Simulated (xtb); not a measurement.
**C5H10O (SMILES CCCC(C)=O) at GFN2-xTB**

Wanted: vibrational wavenumbers of C5H10O. 

The calculation is run with xtb 6.7.1 later snapshot.

2 further runs of the same task are left out: 2 set aside as unsound or not needed.

**What was measured.**

NIST CCCBDB quotes, for the gas: mean polarisability 67.01 bohr³.

How close the calculation comes is told below.

## Step 1: The molecule

C5H10O has 16 atoms, charge 0, and is taken as a singlet. As SMILES, `CCCC(C)=O`. Geometry: optimised at GFN2-xTB. This is one conformer, not always the lowest.

Bond lengths: C1–C2 1.524 Å, C2–C3 1.532 Å, C3–C4 1.515 Å, C4–C5 1.509 Å, C4–O6 1.205 Å, C1–H7 1.088 Å, C1–H8 1.088 Å, C1–H9 1.087 Å, C2–H10 1.091 Å, C2–H11 1.092 Å, C3–H12 1.093 Å, C3–H13 1.092 Å, C5–H14 1.087 Å, C5–H15 1.089 Å, C5–H16 1.086 Å. Some angles: C1–C2–C3 111.6°, C2–C3–C4 113.2°, C3–C4–C5 115.5°, C3–C4–O6 122.2°, C5–C4–O6 122.3°, C1–C2–H10 109.9°, C1–C2–H11 109.3°, C3–C2–H10 110.0°, C3–C2–H11 108.5°, C2–C1–H7 110.6°.

## Step 2: Vibrational wavenumbers at GFN2-xTB

Input file input.inp:

```
$chrg 0
$spin 0
$end
```

Input file geom.xyz:

```xyz
16

C     -0.54868     1.79706     0.15106
C     -0.97458     0.51771    -0.55865
C      0.23358    -0.26734    -1.07807
C      1.15663    -0.74022     0.02584
C      0.51992    -1.62229     1.07178
O      2.32256    -0.43874     0.06159
H     -1.41862     2.34253     0.50978
H      0.09359     1.57349     1.00005
H      0.00492     2.44102    -0.52822
H     -1.56027    -0.10545     0.11929
H     -1.61395     0.77204    -1.40693
H     -0.11337    -1.14831    -1.62400
H      0.81075     0.35733    -1.76261
H      1.28917    -2.17308     1.60700
H     -0.00971    -0.99515     1.78711
H     -0.19195    -2.31061     0.62499
```

Started as:

```bash
$ xtb --raman --hess --ptb --input input.inp -- geom.xyz > run.log 2> xtb.err
```

The log of the run:

```text
* xtb version 6.7.1
   ID    Z sym.   atoms
    1    6 C      1-5
    2    8 O      6
    3    1 H      7-16

           -------------------------------------------------
          |                Calculation Setup                |
           -------------------------------------------------

          program call               : xtb --raman --hess --ptb --input input.inp -- geom.xyz
          coordinate file            : geom.xyz
          omp threads                :                     1

           -------------------------------------------------
          |                 G F N 2 - x T B                 |
           -------------------------------------------------

      * Hamiltonian:
        H0-scaling (s, p, d)           1.850000    2.230000    2.230000
        zeta-weighting                 0.500000
      * Dispersion:
        s8                             2.700000
        a1                             0.520000
        a2                             5.000000
        s9                             5.000000
      * Repulsion:
        kExp                           1.500000    1.000000
        rExp                           1.000000
      * Coulomb:
        alpha                          2.000000
        third order                    shell-resolved
        anisotropic                    true
        a3                             3.000000
        a5                             4.000000
        cn-shift                       1.200000
        cn-exp                         4.000000
        max-rad                        5.000000

          ...................................................
          :                      SETUP                      :
          :.................................................:
          :  # basis functions                  34          :
          :  # atomic orbitals                  34          :
          :  # shells                           22          :
          :  # electrons                        36          :
          :  max. iterations                   250          :
          :  Hamiltonian                  GFN2-xTB          :
          :  restarted?                      false          :
          :  GBSA solvation                  false          :
          :  PC potential                    false          :
          :  electronic temp.          300.0000000     K    :
          :  accuracy                    1.0000000          :
          :  -> integral cutoff          0.2500000E+02      :
          :  -> integral neglect         0.1000000E-07      :
          :  -> SCF convergence          0.1000000E-05 Eh   :
          :  -> wf. convergence          0.1000000E-03 e    :
          :  Broyden damping             0.4000000          :
          :  net charge                          0          :
          :  unpaired electrons                  0          :
          ...................................................

 iter      E             dE          RMSdq      gap      omega  full diag
   1    -20.0638361 -0.200638E+02  0.351E+00    4.73       0.0  T
   2    -20.1170981 -0.532620E-01  0.176E+00    3.69       1.0  T
   3    -20.1238803 -0.678225E-02  0.117E+00    4.17       1.0  T
[... 6 lines of this table left out ...]
  10    -20.1270549 -0.266089E-08  0.212E-04    3.97     117.8  T

   *** convergence criteria satisfied after 10 iterations ***

         #    Occupation            Energy/Eh            Energy/eV
      -------------------------------------------------------------
         1        2.0000           -0.7079525             -19.2644
       ...           ...                  ...                  ...
        12        2.0000           -0.4816252             -13.1057
        13        2.0000           -0.4769072             -12.9773
        14        2.0000           -0.4694771             -12.7751
[... 8 lines of this table left out ...]
        23                          0.1249945               3.4013
       ...                                ...                  ...
        34                          0.6313495              17.1799
      -------------------------------------------------------------
                  HL-Gap            0.1457119 Eh            3.9650 eV
             Fermi-level           -0.3202924 Eh           -8.7156 eV

 SCC (total)                   0 d,  0 h,  0 min,  0.006 sec
 SCC setup                      ...        0 min,  0.000 sec (  1.259%)
 Dispersion                     ...        0 min,  0.000 sec (  1.096%)
 classical contributions        ...        0 min,  0.000 sec (  0.210%)
 integral evaluation            ...        0 min,  0.001 sec ( 12.687%)
 iterations                     ...        0 min,  0.003 sec ( 52.572%)
 molecular gradient             ...        0 min,  0.002 sec ( 30.377%)
 printout                       ...        0 min,  0.000 sec (  1.592%)

         :::::::::::::::::::::::::::::::::::::::::::::::::::::
         ::                     SUMMARY                     ::
         :::::::::::::::::::::::::::::::::::::::::::::::::::::
         :: total energy             -19.861817389156 Eh    ::
         :: gradient norm              0.000074531994 Eh/a0 ::
         :: HOMO-LUMO gap              3.965021557311 eV    ::
         ::.................................................::
         :: SCC energy               -20.127030929396 Eh    ::
         :: -> isotropic ES            0.028019648521 Eh    ::
         :: -> anisotropic ES          0.003514902615 Eh    ::
         :: -> anisotropic XC          0.009130421400 Eh    ::
         :: -> dispersion             -0.008983963964 Eh    ::
         :: repulsion energy           0.265213540240 Eh    ::
         :: add. restraining           0.000000000000 Eh    ::
         :: total charge              -0.000000000000 e     ::
         :::::::::::::::::::::::::::::::::::::::::::::::::::::

           -------------------------------------------------
          |                Numerical Hessian                |
           -------------------------------------------------
step length          :   0.00500
SCC accuracy         :   0.30000
Hessian scale factor :   1.00000
frozen atoms in %    :   0.00000    0
RMS gradient         :   0.00007
estimated CPU  time      0.01 min
Hessian matrix computed using GFN2-xTB.

           -------------------------------------------------
          |                      P T B                      |
           -------------------------------------------------

                              @@@ @

Calculating vibrational intensities using PTB ...
estimated CPU  time      0.11 min
... done.

writing file <hessian>, containing the non-mass-weighted Hessian matrix in atomic units (Eₕ/Bohr²).

 projected vibrational frequencies (cm⁻¹)
eigval :       -0.00    -0.00    -0.00     0.00     0.00     0.00
eigval :       54.36    97.85   124.65   185.86   267.49   369.39
eigval :      411.16   505.05   559.08   779.13   838.86   882.15
[... 4 lines of this table left out ...]
eigval :     3019.57  3035.40  3037.01  3043.88  3045.07  3054.58
           -------------------------------------------------
          |                Property Printout                |
           -------------------------------------------------

    * Orbital Energies and Occupations

         #    Occupation            Energy/Eh            Energy/eV
      -------------------------------------------------------------
         1        2.0000           -0.7079508             -19.2643
       ...           ...                  ...                  ...
         6        2.0000           -0.5615828             -15.2814
         7        2.0000           -0.5457050             -14.8494
         8        2.0000           -0.5351073             -14.5610
[... 20 lines of this table left out ...]
        29                          0.2101654               5.7189
       ...                                ...                  ...
        34                          0.6313495              17.1799
      -------------------------------------------------------------
                  HL-Gap            0.1457108 Eh            3.9650 eV
             Fermi-level           -0.3202918 Eh           -8.7156 eV

     #   Z          covCN         q      C6AA      α(0)
     1   6          3.752    -0.104    22.540     6.770
     2   6          3.800    -0.050    21.478     6.598
     3   6          3.804    -0.089    22.187     6.706
[... 12 lines of this table left out ...]
    16   1          0.925     0.056     2.243     2.342

 Mol. C6AA /au·bohr⁶  :       1886.221926
 Mol. C8AA /au·bohr⁸  :      40245.353780
 Mol. α(0) /au        :         64.784116

Wiberg/Mayer (AO) data.
largest (>0.10) Wiberg bond orders for each atom

 ---------------------------------------------------------------------------
     #   Z sym  total        # sym  WBO       # sym  WBO       # sym  WBO
 ---------------------------------------------------------------------------
     1   6      3.996 --     2      1.021     9      0.987     7      0.987
                             8      0.986
     2   6      3.996 --     1      1.021     3      0.990    11      0.977
                            10      0.977
     3   6      3.996 --     2      0.990     4      0.986    13      0.974
                            12      0.954
     4   6      3.916 --     6      1.871     5      1.003     3      0.986
     5   6      3.995 --     4      1.003    14      0.980    16      0.975
                            15      0.952
     6   8      2.073 --     4      1.871
     7   1      0.999 --     1      0.987
     8   1      0.999 --     1      0.986
[... 7 lines of this table left out ...]
    16   1      0.997 --     5      0.975
 ---------------------------------------------------------------------------

Topologies differ in total number of bonds
Writing topology from bond orders to xtbtopo.mol

molecular dipole:
                 x           y           z       tot (Debye)
 q only:       -1.107      -0.193       0.009
   full:       -1.295      -0.263       0.005       3.359
molecular quadrupole (traceless):
                xx          xy          yy          xz          yz          zz
 q only:       -6.952       0.614       3.661      -0.041      -0.902       3.291
  q+dip:       -8.581       0.861       4.185       0.002      -1.311       4.397
   full:       -8.947       0.537       4.701      -0.184      -0.576       4.246

           -------------------------------------------------
          |               Frequency Printout                |
           -------------------------------------------------
 projected vibrational frequencies (cm⁻¹)
eigval :       -0.00    -0.00    -0.00     0.00     0.00     0.00
eigval :       54.36    97.85   124.65   185.86   267.49   369.39
eigval :      411.16   505.05   559.08   779.13   838.86   882.15
[... 4 lines of this table left out ...]
eigval :     3019.57  3035.40  3037.01  3043.88  3045.07  3054.58
 reduced masses (amu)
    1:      2.97    2:      6.05    3:      3.89    4:      4.40    5:      5.10    6:      4.37
    7:      3.75    8:      1.55    9:      1.43   10:      1.20   11:      1.83   12:      2.22
Molecule has no symmetry elements
It seems to be the C1 point group
   13:      2.45   14:      3.87   15:      2.29   16:      1.91   17:      1.59   18:      1.49
   19:      1.79   20:      1.56   21:      1.50   22:      1.45   23:      1.71   24:      2.27
   25:      1.81   26:      2.27   27:      1.25   28:      1.40   29:      1.44   30:      1.24
   31:      1.22   32:      1.07   33:      1.09   34:      1.07   35:      1.08   36:      1.05
   37:      1.06   38:     11.58   39:      1.08   40:      1.09   41:      1.05   42:      1.07
   43:      1.08   44:      1.09   45:      1.08   46:      1.04   47:      1.05   48:      1.09
 IR intensities (km·mol⁻¹)
    1:      1.51    2:      0.24    3:      1.31    4:      1.12    5:      0.58    6:      1.23
    7:      3.97    8:      0.17    9:      0.35   10:      0.38   11:      0.93   12:      0.37
   13:      0.47   14:     14.64   15:      0.44   16:      6.44   17:      2.92   18:      3.87
[... 4 lines of this table left out ...]
   43:      0.96   44:     18.26   45:     21.03   46:     16.91   47:     14.29   48:      3.84
 Raman intensities (Ä⁴*amu⁻¹)
    1:      0.11    2:      0.01    3:      0.12    4:      0.04    5:      0.04    6:      0.12
    7:      0.73    8:      0.13    9:      0.23   10:      0.13   11:      0.25   12:      0.22
   13:      0.64   14:      2.31   15:      0.88   16:      7.62   17:      5.19   18:      1.53
[... 4 lines of this table left out ...]
   43:     64.91   44:     31.11   45:     57.82   46:    134.94   47:     53.22   48:     59.69
 output can be read by thermo (or use thermo option).
 writing <g98.out> molden fake output.
 recommended (thermochemical) frequency scaling factor: 1.0
           -------------------------------------------------
          |             Thermodynamic Functions             |
           -------------------------------------------------

c1  symmetry found (for desy threshold:  0.10E+00) used in thermo

          ...................................................
          :                      SETUP                      :
          :.................................................:
          :  # frequencies                          42      :
          :  # imaginary freq.                       0      :
          :  linear?                             false      :
          :  only rotor calc.                    false      :
          :  symmetry                               c1      :
          :  rotational number                       1      :
          :  scaling factor                  1.0000000      :
          :  rotor cutoff                   50.0000000 cm⁻¹ :
          :  imag. cutoff                  -20.0000000 cm⁻¹ :
          :.................................................:

    mode    ω/cm⁻¹     T·S(HO)/kcal·mol⁻¹    T·S(FR)/kcal·mol⁻¹   T·S(vib)
   ------------------------------------------------------------------------
       1     54.36    -1.38700 ( 58.29%)    -1.03126 ( 41.71%)    -1.23861
       2     97.85    -1.04257 ( 93.62%)    -0.85738 (  6.38%)    -1.03075
       3    124.65    -0.90249 ( 97.48%)    -0.78571 (  2.52%)    -0.89954
       4    185.86    -0.67641 ( 99.48%)    -0.66744 (  0.52%)    -0.67636
       5    267.49    -0.48072 ( 99.88%)    -0.55963 (  0.12%)    -0.48082
   ------------------------------------------------------------------------

   temp. (K)  partition function   enthalpy   heat capacity  entropy
                                   cal/mol     cal/K/mol   cal/K/mol   J/K/mol
 298.15  VIB   109.                 3056.492     19.769     19.035
         ROT  0.166E+06              888.727      2.981     26.871
         INT  0.182E+08             3945.219     22.750     45.905
         TR   0.245E+26             1481.212      4.968     39.273
         TOT                        5426.4317    27.7182    85.1785   356.3868

       T/K    H(0)-H(T)+PV         H(T)/Eh          T*S/Eh         G(T)/Eh
   ------------------------------------------------------------------------
    298.15    0.864757E-02    0.148003E+00    0.404710E-01    0.107532E+00
   ------------------------------------------------------------------------

         :::::::::::::::::::::::::::::::::::::::::::::::::::::
         ::                  THERMODYNAMIC                  ::
         :::::::::::::::::::::::::::::::::::::::::::::::::::::
         :: total free energy         -19.754285482731 Eh   ::
         ::.................................................::
         :: total energy              -19.861817389279 Eh   ::
         :: zero point energy           0.139355387060 Eh   ::
         :: G(RRHO) w/o ZPVE           -0.031823480512 Eh   ::
         :: G(RRHO) contrib.            0.107531906548 Eh   ::
         :::::::::::::::::::::::::::::::::::::::::::::::::::::

           -------------------------------------------------
          | TOTAL ENERGY              -19.861817389279 Eh   |
          | TOTAL ENTHALPY            -19.713814432869 Eh   |
          | TOTAL FREE ENERGY         -19.754285482731 Eh   |
          | GRADIENT NORM               0.000074818715 Eh/α |
          | HOMO-LUMO GAP               3.964991932449 eV   |
           -------------------------------------------------

------------------------------------------------------------------------
------------------------------------------------------------------------
 total:
 * wall-time:     0 d,  0 h,  0 min,  7.171 sec
 *  cpu-time:     0 d,  0 h,  0 min,  7.171 sec
 * ratio c/w:     1.000 speedup
 SCF:
 * wall-time:     0 d,  0 h,  0 min,  0.006 sec
 *  cpu-time:     0 d,  0 h,  0 min,  0.006 sec
 * ratio c/w:     1.000 speedup
 analytical hessian:
 * wall-time:     0 d,  0 h,  0 min,  7.156 sec
 *  cpu-time:     0 d,  0 h,  0 min,  7.155 sec
 * ratio c/w:     1.000 speedup
```

Standard error:

```text
normal termination of xtb
```

Wall time 7.2 s (1 thread of Arm Neoverse V1, shared host).

## Step 3: What came out

At GFN2-xTB:

| quantity | value |
| --- | --- |
| total energy | -19.86182 Eh |
| dipole moment | 3.36 D |
| HOMO energy | -10.70 eV |
| LUMO energy | -6.73 eV |
| HOMO–LUMO gap | 3.96 eV |
| dispersion energy | -23.59 kJ/mol |
| mean polarisability (D4 model) | 64.8 bohr³ |
| lowest harmonic wavenumber | 54 cm⁻¹ |
| highest harmonic wavenumber | 3055 cm⁻¹ |
| zero-point energy | 365.9 kJ/mol |

All 42 modes are real, so the shape is a minimum at this level. The measured mean polarisability is 67.0 bohr³ (NIST CCCBDB); the computed value is 2.2 bohr³ (3 %) too low.
